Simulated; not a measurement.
With PBEsol in a plane-wave PAW code, W in the bcc (W type) structure (Im-3m) relaxes to a = 3.155 Å.

Electronic character: metallic (no gap).

Measured, for comparison: a (Å) 3.160 [static lattice; 0 K; as given in Daniel Mejia-Rodriguez, S. B. Trickey, Physical review. B. (2018), arXiv:1807.09216] against 3.155. The calculation is for a static lattice.

Symmetry was held in the PBEsol relaxation. The run is not spin-polarised. Scalar-relativistic: spin–orbit coupling is off unless named, which matters more the heavier the elements.

Potentials: the earlier of the program's two PAW sets. The files were generated under PBE; for other functionals the program regenerates the frozen cores, and for LDA and PBEsol the local potential too.
